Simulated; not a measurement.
Q: ZnTe (zinc blende, F-43m) is relaxed with the unnamed program at the PBE level (PAW). What lattice parameters of the conventional cell result?

A: a = 6.179 Å.

Q: Is it a metal or does it have a gap at this level?

A: A gap of 1.08 eV, direct.

Measured, for comparison: gap (eV) 2.43 [direct; static lattice; as given in Anna Miglio, Véronique Brousseau-Couture, Emile Godbout et al., npj Computational Materials (2020), arXiv:2011.12765] against 1.08 (no spin–orbit coupling); a (Å) 6.104 [room temperature; as given in Martin Albrecht, Beate Paulus, Hermann Stoll, Physical review. B, Condensed matter (1997), arXiv:cond-mat/9706128] against 6.179. The calculation is for a static lattice.

Symmetry was held in the PBE relaxation. Spin–orbit coupling is left out wherever it is not named.

Potentials: the later of the program's two PAW sets.
